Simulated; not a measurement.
**Al₂ (singlet): the correlation ladder at distance Al1–Al2 = 10.284 Å, cc-pVDZ**

Aim: climb from Hartree-Fock through coupled cluster and multireference methods for Al₂ (singlet) at one geometry and basis, and see what each rung misses.

Method: cc-pVDZ, core rule «outside noble gas», up to 10 orbitals frozen; program: unnamed code, Gaussian basis.

The runs, in order: UHF; CCSD(T) on RHF; CCSD(T) on UHF; BCCD(T) on RHF; CISD; CCSDT(Q) on RHF; CCSDT(Q) on UHF; CISDTQ; CCSDTQ on RHF; CASSCF and MRCISD+Q, 2 electrons in 2 orbitals; CASSCF and NEVPT2, 2 electrons in 2 orbitals; CASSCF and MRCISD+Q, 6 electrons in 8 orbitals; CASSCF and NEVPT2, 6 electrons in 8 orbitals; Full CI; Full CI in the symmetry of the determinant.

18 further runs of the same task are left out: 1 for a mislabelled method, 13 that didn't finish, 4 set aside as unsound or not needed.

## 1. The geometry

The geometry derives from a PBE0/def2-TZVP stationary point (not a proven minimum). One bond is set to the value named and the two fragments are kept rigid.

2 atoms, charge 0, spin multiplicity 1.

Atoms are counted from 1 here; the program's logs count them from 0.

No contacts short enough for the rule that draws bonds.

In the tables R marks a restricted determinant and U an unrestricted one; 'pair' is the active space of 2 electrons in 2 orbitals; 'valence' is the active space of 6 electrons in 8 orbitals; energies count from the table's Hartree-Fock row.

## 2. UHF

Input file in.yaml:

```yaml
crystal:
  periodic: [false, false, false]
  atoms:
    - {symbol: Al, position_ang: [0.000000, 0.000000, 0.000000]}
    - {symbol: Al, position_ang: [0.000000, 0.000000, 10.284000]}
basis:
  gaussian: {orbitals: cc-pVDZ}
magnetization: {spin_polarized: true, initial_magnetization: 0}
hamiltonian: {xc: hf}
output: {orbitals: {seedname: orbitals}}
```

Started as:

```console
$ dft run in.yaml --threads 1 --pin off --events-out ev --progress --plain --max-ram 2393MiB
```

What it wrote:

```text
Functional definition: HF
  name "HF"
  cite "Fock, Z. Phys. 61, 126 (1930) doi:10.1007/BF01340294"
  parent pbe
  exchange = exact_x
  correlation = 0
364 factors; integrals over basis functions are off by at most 8.8e-5 eV
mean field evaluation 1: about -13160.1616 eV, gradient 1.1e0 eV
mean field evaluation 2: about -13160.1616 eV, gradient 1.1e0 eV
mean field evaluation 4: about -13160.1877 eV, gradient 2.9e-1 eV
mean field evaluation 8: about -13160.1897 eV, gradient 3.8e-5 eV
mean field evaluation 16: about -13160.2750 eV, gradient 5.9e-1 eV
mean field evaluation 32: about -13163.4252 eV, gradient 4.2e-2 eV
mean field evaluation 64: about -13163.4277 eV, gradient 6.7e-5 eV
mean field evaluation 96: about -13163.4254 eV, gradient 5.1e-3 eV
mean field evaluation 128: about -13163.4278 eV, gradient 1.8e-3 eV
mean field evaluation 160: about -13162.7411 eV, gradient 5.2e0 eV
mean field evaluation 192: about -13163.4278 eV, gradient 2.2e-4 eV
mean field evaluation 224: about -13163.4274 eV, gradient 2.4e-3 eV
mean field evaluation 256: about -13163.4263 eV, gradient 2.7e-3 eV
mean field evaluation 288: about -13163.4171 eV, gradient 5.9e-1 eV
mean field evaluation 320: about -13163.4263 eV, gradient 2.3e-2 eV
mean field evaluation 352: about -13163.4254 eV, gradient 1.7e-1 eV
mean field evaluation 384: about -13163.4191 eV, gradient 5.3e-1 eV
mean field evaluation 416: about -13160.1541 eV, gradient 1.1e0 eV
mean field evaluation 448: about -13160.1897 eV, gradient 9.3e-3 eV
mean field -13163.42785535 eV, -483.7470511924 hartree, gradient 1.8e-6 eV, S^2 1.028884; 9 other end points of the search recorded, 0 dependent functions left out
reference -13163.42785535 eV, -483.7470511924 hartree; 13, 13 occupied and 23, 23 virtual orbitals, 364 factors
Total energy: -13163.42785535 eV, -483.7470511924 hartree
```

Wall time 2.1 s (1 thread of Arm Neoverse V1, shared host).

From the report: ⟨S²⟩ of the determinant 1.029 (pure singlet: 0.00). The determinant is far from a pure spin state, so its energy mixes those of several spin states (harmless only where they are near-degenerate, as at dissociation).

The unrestricted solution breaks the spin symmetry, so the restricted determinant is unstable here.

## 3. CCSD(T) on RHF

Input file in.yaml:

```yaml
crystal:
  periodic: [false, false, false]
  atoms:
    - {symbol: Al, position_ang: [0.000000, 0.000000, 0.000000]}
    - {symbol: Al, position_ang: [0.000000, 0.000000, 10.284000]}
basis:
  gaussian: {orbitals: cc-pVDZ}
magnetization: {spin_polarized: false}
correlation: {method: ccsd_t, electrons: outside_noble_gas}
output: {forces: true}
```

Launched as before.

What it wrote, shortened:

```text
Functional definition: HF
  name "HF"
  cite "Fock, Z. Phys. 61, 126 (1930) doi:10.1007/BF01340294"
  parent pbe
[...]
364 factors; integrals over basis functions are off by at most 8.8e-5 eV
[...]
mean field -13160.18968787 eV, -483.6280507322 hartree, gradient 2.8e-6 eV, S^2 0.000000; 19 other end points of the search recorded, 0 dependent functions left out; unrestricted orbitals would lower it
[...]
determinant -13160.18968787 eV, -483.6280507322 hartree, with singles and doubles -13164.91872799 eV, -483.8018397513 hartree
determinant -13160.18216442 eV, -483.6277742507 hartree, with singles and doubles -13164.91576454 eV, -483.8017308463 hartree
determinant -13160.15041620 eV, -483.6266075251 hartree, with singles and doubles -13164.90929282 eV, -483.8014930150 hartree
determinant -13160.15030345 eV, -483.6266033815 hartree, with singles and doubles -13164.90904348 eV, -483.8014838520 hartree
[...]
unrestricted determinant -13163.42775471 eV, -483.7470474938 hartree, S^2 1.0289
10 core orbitals not correlated: weight in the atoms' cores, before any rotation towards them, 1.000 or more for the frozen orbitals, at most 0.000 for the correlated occupied ones
reference -13160.18968787 eV, -483.6280507322 hartree; 3, 3 occupied and 23, 23 virtual orbitals, 364 factors
second order -5.14876946 eV of doubles, -0.00000000 eV of singles
cycle   1  -3.03122291 eV  change    -1.1e0 eV  update   1.8e-1
[...]
cycle  26  -5.31660272 eV  change   -1.8e-8 eV  update   3.8e-9
perturbative correction -0.73542095 eV, -0.0270262215 hartree
WARN: these amplitudes may be one of several solutions (largest doubles amplitude 0.88, level shift 7.35 eV)
[...]
Total energy: -13166.24171154 eV, -483.8504585001 hartree
Atom 0 at     0.000000     0.000000     0.000000 Å, force     0.000000     0.000000    -0.013594 eV/Å
Atom 1 at     0.000000     0.000000    10.284000 Å, force     0.000000     0.000000     0.013594 eV/Å
Dipole moment:    -0.000000    -0.000000    -0.000000 e Å
```

It took 5.5 s on 1 thread of Arm Neoverse V1, shared host.

From the report: correlation -6.0520 eV; T1 0.038; largest double amplitude 0.88. The report flags that the cluster equations may have other roots.

## 4. CCSD(T) on UHF

Changes to in.yaml since step 3:

```diff
@@ -7,3 +7,3 @@
   gaussian: {orbitals: cc-pVDZ}
-magnetization: {spin_polarized: false}
+magnetization: {spin_polarized: true, initial_magnetization: 0}
 correlation: {method: ccsd_t, electrons: outside_noble_gas}
```

Same command.

What it wrote, shortened:

```text
Functional definition: HF
  name "HF"
  cite "Fock, Z. Phys. 61, 126 (1930) doi:10.1007/BF01340294"
  parent pbe
[...]
364 factors; integrals over basis functions are off by at most 8.8e-5 eV
[...]
mean field -13163.42785535 eV, -483.7470511924 hartree, gradient 5.2e-11 eV, S^2 1.028884; 35 other end points of the search recorded, 0 dependent functions left out
determinant -13163.42785535 eV, -483.7470511924 hartree, with singles and doubles -13165.98899733 eV, -483.8411714238 hartree
determinant -13163.42772680 eV, -483.7470464681 hartree, with singles and doubles -13165.98888867 eV, -483.8411674307 hartree
determinant -13163.42676871 eV, -483.7470112590 hartree, with singles and doubles -13165.98805276 eV, -483.8411367118 hartree
determinant -13163.42633661 eV, -483.7469953797 hartree, with singles and doubles -13165.98768087 eV, -483.8411230450 hartree
[...]
determinant -13160.14991110 eV, -483.6265889629 hartree, with singles and doubles -13164.90888675 eV, -483.8014780922 hartree
10 core orbitals not correlated: weight in the atoms' cores, before any rotation towards them, 1.000 or more for the frozen orbitals, at most 0.000 for the correlated occupied ones
reference -13163.42785535 eV, -483.7470511924 hartree; 3, 3 occupied and 23, 23 virtual orbitals, 364 factors
second order -1.66377731 eV of doubles, -0.00000000 eV of singles
cycle   1  -2.56198146 eV  change    3.6e-8 eV  update   5.4e-6
[...]
cycle   5  -2.56197993 eV  change  -1.7e-10 eV  update  4.1e-10
perturbative correction -0.03719226 eV, -0.0013667903 hartree
[...]
Total energy: -13166.02702754 eV, -483.8425690084 hartree
Atom 0 at     0.000000     0.000000     0.000000 Å, force    -0.000000    -0.000000     0.000448 eV/Å
Atom 1 at     0.000000     0.000000    10.284000 Å, force     0.000000     0.000000    -0.000448 eV/Å
Dipole moment:    -0.000000     0.000000     0.002868 e Å
```

It took 10 s on 1 thread of Arm Neoverse V1, shared host.

From the report: ⟨S²⟩ of the determinant 1.029 (pure singlet: 0.00); correlation -2.5992 eV; T1 0.014; largest double amplitude 0.11. The determinant is far from a pure spin state, so its energy mixes those of several spin states (harmless only where they are near-degenerate, as at dissociation).

## 5. BCCD(T) on RHF

Input file in.yaml:

```yaml
crystal:
  periodic: [false, false, false]
  atoms:
    - {symbol: Al, position_ang: [0.000000, 0.000000, 0.000000]}
    - {symbol: Al, position_ang: [0.000000, 0.000000, 10.284000]}
basis:
  gaussian: {orbitals: cc-pVDZ}
magnetization: {spin_polarized: false}
correlation: {method: bccd_t, electrons: outside_noble_gas}
```

Launched as before.

What it wrote, shortened:

```text
Functional definition: HF
  name "HF"
  cite "Fock, Z. Phys. 61, 126 (1930) doi:10.1007/BF01340294"
  parent pbe
[...]
364 factors; integrals over basis functions are off by at most 8.8e-5 eV
[...]
mean field -13160.18968787 eV, -483.6280507322 hartree, gradient 2.8e-6 eV, S^2 0.000000; 19 other end points of the search recorded, 0 dependent functions left out; unrestricted orbitals would lower it
[...]
determinant -13160.18968787 eV, -483.6280507322 hartree, with singles and doubles -13164.91872799 eV, -483.8018397513 hartree
determinant -13160.18216442 eV, -483.6277742507 hartree, with singles and doubles -13164.91576454 eV, -483.8017308463 hartree
determinant -13160.15041620 eV, -483.6266075251 hartree, with singles and doubles -13164.90929282 eV, -483.8014930150 hartree
determinant -13160.15030345 eV, -483.6266033815 hartree, with singles and doubles -13164.90904348 eV, -483.8014838520 hartree
[...]
determinant -13160.15030345 eV, -483.6266033815 hartree, with singles and doubles -13165.50647071 eV, -483.8234388978 hartree
determinant -13160.14991111 eV, -483.6265889633 hartree, with singles and doubles -13165.50643384 eV, -483.8234375427 hartree
[...]
unrestricted determinant -13163.42775471 eV, -483.7470474938 hartree, S^2 1.0289
10 core orbitals not correlated: weight in the atoms' cores, before any rotation towards them, 1.000 or more for the frozen orbitals, at most 0.000 for the correlated occupied ones
reference -13160.18968787 eV, -483.6280507322 hartree; 3, 3 occupied and 23, 23 virtual orbitals, 364 factors
second order -5.14876946 eV of doubles, -0.00000000 eV of singles
cycle   1  -5.33518427 eV  change   -1.9e-2 eV  update   9.5e-3
[...]
cycle  12  -5.31921144 eV  change    1.3e-6 eV  update   1.8e-6
perturbative correction -0.72652122 eV, -0.0266991624 hartree
WARN: these amplitudes may be one of several solutions (largest doubles amplitude 0.87, level shift 7.35 eV)
Total energy: -13166.23542053 eV, -483.8502273095 hartree
```

It took 6.5 s on 1 thread of Arm Neoverse V1, shared host.

From the report: correlation -6.0457 eV; largest double amplitude 0.87. The report flags that the cluster equations may have other roots.

## 6. CISD

Changes to in.yaml since step 5:

```diff
@@ -7,3 +7,2 @@
   gaussian: {orbitals: cc-pVDZ}
-magnetization: {spin_polarized: false}
-correlation: {method: bccd_t, electrons: outside_noble_gas}
+correlation: {active_space: {ras: {orbitals: [3, 0, 23], electrons: 6, max_holes: 2, max_particles: 2}, fixed_orbitals: true}}
```

Launched as before.

What it wrote, shortened:

```text
Functional definition: HF
  name "HF"
  cite "Fock, Z. Phys. 61, 126 (1930) doi:10.1007/BF01340294"
  parent pbe
[...]
364 factors; integrals over basis functions are off by at most 8.8e-5 eV
[...]
mean field -13160.18968787 eV, -483.6280507322 hartree, gradient 2.8e-6 eV, S^2 0.000000; 19 other end points of the search recorded, 0 dependent functions left out
reference -13160.18968787 eV, -483.6280507322 hartree; 13, 13 occupied and 23, 23 virtual orbitals, 364 factors
state -13164.74609447 eV, -483.7954955864 hartree
Total energy: -13164.74609447 eV, -483.7954955864 hartree
```

Run time: 0.9 s. Hardware: 1 thread of Arm Neoverse V1, shared host.

From the report: 946 determinants.

## 7. CCSDT(Q) on RHF

Input file in.yaml:

```yaml
crystal:
  periodic: [false, false, false]
  atoms:
    - {symbol: Al, position_ang: [0.000000, 0.000000, 0.000000]}
    - {symbol: Al, position_ang: [0.000000, 0.000000, 10.284000]}
basis:
  gaussian: {orbitals: cc-pVDZ}
magnetization: {spin_polarized: false}
correlation: {method: ccsdt_q, electrons: outside_noble_gas}
```

Same command.

What it wrote, shortened:

```text
Functional definition: HF
  name "HF"
  cite "Fock, Z. Phys. 61, 126 (1930) doi:10.1007/BF01340294"
  parent pbe
[...]
603 factors; integrals over basis functions are off by at most 2.6e-8 eV
[...]
mean field -13160.18968795 eV, -483.6280507351 hartree, gradient 9.2e-7 eV, S^2 0.000000; 19 other end points of the search recorded, 0 dependent functions left out; unrestricted orbitals would lower it
[...]
determinant -13160.18968795 eV, -483.6280507351 hartree, with singles and doubles -13164.91874752 eV, -483.8018404690 hartree
determinant -13160.18216414 eV, -483.6277742405 hartree, with singles and doubles -13164.91578401 eV, -483.8017315620 hartree
determinant -13160.15041616 eV, -483.6266075236 hartree, with singles and doubles -13164.90931442 eV, -483.8014938090 hartree
determinant -13160.15030341 eV, -483.6266033802 hartree, with singles and doubles -13164.90906391 eV, -483.8014846027 hartree
[...]
determinant -13160.15030341 eV, -483.6266033802 hartree, with singles and doubles -13165.50649017 eV, -483.8234396130 hartree
determinant -13160.14991106 eV, -483.6265889616 hartree, with singles and doubles -13165.50645557 eV, -483.8234383412 hartree
unrestricted determinant -13163.42776224 eV, -483.7470477706 hartree, S^2 1.0289
10 core orbitals not correlated: weight in the atoms' cores, before any rotation towards them, 1.000 or more for the frozen orbitals, at most 0.000 for the correlated occupied ones
reference -13160.18968795 eV, -483.6280507351 hartree; 3, 3 occupied and 23, 23 virtual orbitals, 603 factors
second order -5.14880656 eV of doubles, -0.00000000 eV of singles
cycle   1  -3.03125046 eV  change    -1.1e0 eV  update   1.8e-1
[...]
cycle  29  -5.84278062 eV  change   -9.7e-8 eV  update   5.9e-8
perturbative correction -0.01194346 eV, -0.0004389140 hartree
WARN: these amplitudes may be one of several solutions (largest doubles amplitude 1.00, level shift 7.35 eV)
Total energy: -13166.04441203 eV, -483.8432078766 hartree
```

Wall time 11 s (1 thread of Arm Neoverse V1, shared host).

From the report: correlation -5.8547 eV; T1 0.041; largest double amplitude 1.00. The report flags that the cluster equations may have other roots.

## 8. CCSDT(Q) on UHF

Changes to in.yaml since step 7:

```diff
@@ -7,3 +7,3 @@
   gaussian: {orbitals: cc-pVDZ}
-magnetization: {spin_polarized: false}
+magnetization: {spin_polarized: true, initial_magnetization: 0}
 correlation: {method: ccsdt_q, electrons: outside_noble_gas}
```

Same command.

What it wrote, shortened:

```text
Functional definition: HF
  name "HF"
  cite "Fock, Z. Phys. 61, 126 (1930) doi:10.1007/BF01340294"
  parent pbe
[...]
603 factors; integrals over basis functions are off by at most 2.6e-8 eV
[...]
mean field -13163.42785800 eV, -483.7470512896 hartree, gradient 1.3e-10 eV, S^2 1.028885; 34 other end points of the search recorded, 0 dependent functions left out
determinant -13163.42785800 eV, -483.7470512896 hartree, with singles and doubles -13165.98901696 eV, -483.8411721456 hartree
determinant -13163.42677136 eV, -483.7470113565 hartree, with singles and doubles -13165.98807252 eV, -483.8411374379 hartree
determinant -13163.42633927 eV, -483.7469954773 hartree, with singles and doubles -13165.98770042 eV, -483.8411237633 hartree
determinant -13163.42526953 eV, -483.7469561650 hartree, with singles and doubles -13165.98680172 eV, -483.8410907368 hartree
[...]
determinant -13160.18216414 eV, -483.6277742404 hartree, with singles and doubles -13164.91578305 eV, -483.8017315265 hartree
determinant -13160.15030340 eV, -483.6266033798 hartree, with singles and doubles -13164.90906281 eV, -483.8014845625 hartree
determinant -13160.14991105 eV, -483.6265889613 hartree, with singles and doubles -13164.90890700 eV, -483.8014788365 hartree
10 core orbitals not correlated: weight in the atoms' cores, before any rotation towards them, 1.000 or more for the frozen orbitals, at most 0.000 for the correlated occupied ones
reference -13163.42785800 eV, -483.7470512896 hartree; 3, 3 occupied and 23, 23 virtual orbitals, 603 factors
second order -1.66380479 eV of doubles, -0.00000000 eV of singles
cycle   1  -2.21784990 eV  change   -5.5e-1 eV  update   9.0e-2
[...]
cycle  18  -2.61878024 eV  change    4.1e-7 eV  update   4.2e-7
perturbative correction -0.00000492 eV, -0.0000001808 hartree
Total energy: -13166.04664316 eV, -483.8432898693 hartree
```

Run time: 15 s. Hardware: 1 thread of Arm Neoverse V1, shared host.

From the report: ⟨S²⟩ of the determinant 1.029 (pure singlet: 0.00); correlation -2.6188 eV; T1 0.014; largest double amplitude 0.11. The determinant is far from a pure spin state, so its energy mixes those of several spin states (harmless only where they are near-degenerate, as at dissociation).

## 9. CISDTQ

Input file in.yaml:

```yaml
crystal:
  periodic: [false, false, false]
  atoms:
    - {symbol: Al, position_ang: [0.000000, 0.000000, 0.000000]}
    - {symbol: Al, position_ang: [0.000000, 0.000000, 10.284000]}
basis:
  gaussian: {orbitals: cc-pVDZ}
correlation: {active_space: {ras: {orbitals: [3, 0, 23], electrons: 6, max_holes: 4, max_particles: 4}, fixed_orbitals: true}}
```

Same command.

What it wrote, shortened:

```text
Functional definition: HF
  name "HF"
  cite "Fock, Z. Phys. 61, 126 (1930) doi:10.1007/BF01340294"
  parent pbe
[...]
364 factors; integrals over basis functions are off by at most 8.8e-5 eV
[...]
mean field -13160.18968787 eV, -483.6280507322 hartree, gradient 2.8e-6 eV, S^2 0.000000; 19 other end points of the search recorded, 0 dependent functions left out
reference -13160.18968787 eV, -483.6280507322 hartree; 13, 13 occupied and 23, 23 virtual orbitals, 364 factors
state -13165.97484402 eV, -483.8406512994 hartree
Total energy: -13165.97484402 eV, -483.8406512994 hartree
```

Run time: 4.3 s. Hardware: 1 thread of Arm Neoverse V1, shared host.

From the report: 117,805 determinants.

## 10. CCSDTQ on RHF

Input file in.yaml:

```yaml
crystal:
  periodic: [false, false, false]
  atoms:
    - {symbol: Al, position_ang: [0.000000, 0.000000, 0.000000]}
    - {symbol: Al, position_ang: [0.000000, 0.000000, 10.284000]}
basis:
  gaussian: {orbitals: cc-pVDZ}
magnetization: {spin_polarized: false}
correlation: {method: ccsdtq, electrons: outside_noble_gas}
```

Launched as before.

What it wrote, shortened:

```text
Functional definition: HF
  name "HF"
  cite "Fock, Z. Phys. 61, 126 (1930) doi:10.1007/BF01340294"
  parent pbe
[...]
603 factors; integrals over basis functions are off by at most 2.6e-8 eV
[...]
mean field -13160.18968795 eV, -483.6280507351 hartree, gradient 9.2e-7 eV, S^2 0.000000; 19 other end points of the search recorded, 0 dependent functions left out; unrestricted orbitals would lower it
[...]
determinant -13160.18968795 eV, -483.6280507351 hartree, with singles and doubles -13164.91874752 eV, -483.8018404690 hartree
determinant -13160.18216414 eV, -483.6277742405 hartree, with singles and doubles -13164.91578401 eV, -483.8017315620 hartree
determinant -13160.15041616 eV, -483.6266075236 hartree, with singles and doubles -13164.90931442 eV, -483.8014938090 hartree
determinant -13160.15030341 eV, -483.6266033802 hartree, with singles and doubles -13164.90906391 eV, -483.8014846027 hartree
[...]
determinant -13160.15041616 eV, -483.6266075236 hartree, with singles and doubles -13165.50681566 eV, -483.8234515744 hartree
determinant -13160.15030341 eV, -483.6266033802 hartree, with singles and doubles -13165.50649017 eV, -483.8234396130 hartree
determinant -13160.14991106 eV, -483.6265889616 hartree, with singles and doubles -13165.50645557 eV, -483.8234383412 hartree
unrestricted determinant -13163.42776224 eV, -483.7470477706 hartree, S^2 1.0289
10 core orbitals not correlated: weight in the atoms' cores, before any rotation towards them, 1.000 or more for the frozen orbitals, at most 0.000 for the correlated occupied ones
reference -13160.18968795 eV, -483.6280507351 hartree; 3, 3 occupied and 23, 23 virtual orbitals, 603 factors
second order -5.14880656 eV of doubles, -0.00000000 eV of singles
cycle   1  -3.03125046 eV  change    -1.1e0 eV  update   1.8e-1
[...]
cycle  38  -5.85456285 eV  change    9.3e-8 eV  update   1.8e-7
WARN: these amplitudes may be one of several solutions (largest doubles amplitude 1.00, level shift 7.35 eV)
Total energy: -13166.04425079 eV, -483.8432019513 hartree
```

Run time: 32 s. Hardware: 1 thread of Arm Neoverse V1, shared host.

From the report: correlation -5.8546 eV; T1 0.041; largest double amplitude 1.00. The report flags that the cluster equations may have other roots.

[end of part 1 of 2]
